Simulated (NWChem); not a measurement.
# B3LYP/def2-QZVPD run of CO (carbon monoxide)

Aim: the vertical ionisation energy of CO (carbon monoxide) at B3LYP/def2-QZVPD, from 2 runs. 

The calculation is run with NWChem 7.3.0.

3 further runs of the same task are left out: 3 set aside as unsound or not needed.

**What was measured.**

NIST CCCBDB quotes, for the gas: vertical ionisation energy 14.01 eV; dipole moment 0.11 D.

The runs below are set against these values where they give the same quantity.

## 1. The system as given

The species is CO (2 atoms), meant as a singlet with charge 0. As SMILES, `[C-]#[O+]`. The shape is that of a PBE0-D4/def2-TZVP optimisation.

Bond lengths: C1–O2 1.123 Å.

## 2. A single-point energy at B3LYP/def2-QZVPD

The input, mymol.xyz:

```xyz
2
CO B3LYP
C      0.479900    -0.155100     0.247200
O     -0.479900     0.155100    -0.247200
```

The input, mymol.nw:

```
start mymol
title "CO B3LYP"
memory 2200 mb
charge 0

geometry noautosym nocenter noautoz
load mymol.xyz
end

basis spherical bse
* library def2-QZVPD
end

dft
xc b3lyp
grid fine
convergence energy 1e-08
iterations 100
mulliken
noprint "final vectors analysis"
end

task dft energy
```

The run is started by

```console
$ nwchem mymol.nw > mymol.out
```

The log of the run:

```text
[...]
          Wavefunction type:  closed shell.
          No. of atoms     :     2
          No. of electrons :    14
[...]
          Charge           :     0
          Spin multiplicity:     1
[...]
          AO basis - number of functions:   129
[...]
              XC Information
              --------------
                         B3LYP Method XC Potential
                     Hartree-Fock (Exact) Exchange  0.200
                        Slater Exchange Functional  0.800 local
                    Becke 1988 Exchange Functional  0.720 non-local
              Lee-Yang-Parr Correlation Functional  0.810
                  VWN I RPA Correlation Functional  0.190 local
[...]
 d= 0,ls=0.0,diis     1   -113.3164575241 -1.36D+02  4.73D-03  1.12D+00     3.3
[...]
 d= 0,ls=0.0,diis     8   -113.3691636352 -2.63D-10  1.56D-07  5.80D-10    22.5
         Total DFT energy =     -113.369163635229
      One electron energy =     -198.568076313041
           Coulomb energy =       76.486316088710
    Exchange-Corr. energy =      -13.899188341952
 Nuclear repulsion energy =       22.611784931054
[...]
      Total Density - Mulliken Population Analysis
     ---------------------------------------------
    Atom       Charge   Shell Charges
 -----------   ------   -------------------------------------------------------
    1 C    6     5.85   1.05 -0.01  0.68  0.24  0.46  0.91  0.43  0.04  0.68  0.78  0.42  0.05  0.01  0.06  0.03  0.00  0.00  0.01  0.00
    2 O    8     8.15   1.08 -0.00  0.67  0.22  0.49  0.98  0.42  0.04  1.27  1.51  1.18  0.26  0.00  0.00  0.01  0.02  0.00  0.00  0.00  0.00
[...]
```

It took 23 s on 1 thread of Intel Xeon Platinum 8488C (Sapphire Rapids), shared host; peak memory 0.12 GiB.

## 3. The doublet cation, same level

The input, input.nw:

```
start input
memory total 2200 mb
charge 1

geometry noautosym nocenter noautoz
   C      0.479900    -0.155100     0.247200
   O     -0.479900     0.155100    -0.247200
end

basis "ao basis" spherical bse
   * library def2-QZVPD
end

dft
   xc b3lyp
   mult 2
   grid fine
   convergence energy 1e-08
   maxiter 100
   mulliken
   noprint "final vectors analysis"
end

task dft energy
```

The run is started by

```console
$ nwchem input.nw > input.out
```

The log of the run:

```text
[...]
          Wavefunction type:  spin polarized.
          No. of atoms     :     2
          No. of electrons :    13
[...]
          Charge           :     1
          Spin multiplicity:     2
[...]
          AO basis - number of functions:   129
[...]
              XC Information
              --------------
                         B3LYP Method XC Potential
                     Hartree-Fock (Exact) Exchange  0.200
                        Slater Exchange Functional  0.800 local
                    Becke 1988 Exchange Functional  0.720 non-local
              Lee-Yang-Parr Correlation Functional  0.810
                  VWN I RPA Correlation Functional  0.190 local
[...]
 d= 0,ls=0.0,diis     1   -112.4800597538 -1.35D+02  6.26D-03  1.18D+00     3.8
[...]
 d= 0,ls=0.0,diis    12   -112.8480415736 -1.32D-10  1.95D-08  2.11D-11    38.3
[...]
         Total DFT energy =     -112.848041573646
      One electron energy =     -192.835123551134
           Coulomb energy =       70.911971203177
    Exchange-Corr. energy =      -13.536674156743
 Nuclear repulsion energy =       22.611784931054
[...]
      Total Density - Mulliken Population Analysis
     ---------------------------------------------
    Atom       Charge   Shell Charges
 -----------   ------   -------------------------------------------------------
    1 C    6     5.17   1.04 -0.01  0.68  0.25  0.44  0.67  0.11 -0.00  0.69  0.83  0.36 -0.00  0.01  0.05  0.03 -0.00  0.00  0.01  0.00
    2 O    8     7.83   1.08 -0.00  0.67  0.22  0.52  1.02  0.39  0.02  1.22  1.45  1.06  0.13 -0.00  0.00  0.02  0.03  0.00  0.00  0.00  0.00
[...]
      <S2> =      0.7653 (Exact =     0.7500)
[...]
```

It took 39 s on 1 thread of Intel Xeon Platinum 8488C (Sapphire Rapids), shared host; peak memory 0.13 GiB.

## 4. Outcome

Level: B3LYP/def2-QZVPD.

```
                                          quantity          value
                          singlet CO: total energy  -113.36916 Eh
                         singlet CO: dipole moment         0.10 D
                      doublet cation: total energy  -112.84804 Eh
                              doublet cation: ⟨S²⟩          0.765
vertical ionisation energy (to the doublet cation)      14.180 eV
```

What this shows: The vertical ionisation energy comes to 14.18 eV (327 kcal/mol). The measured vertical value is 14.01 eV (NIST CCCBDB): this level is 0.17 eV (1.2 %) too high. At B3LYP/def2-QZVPD: Experiment gives 0.11 D for the dipole moment (NIST CCCBDB), so the computed value is within 0.01 D.
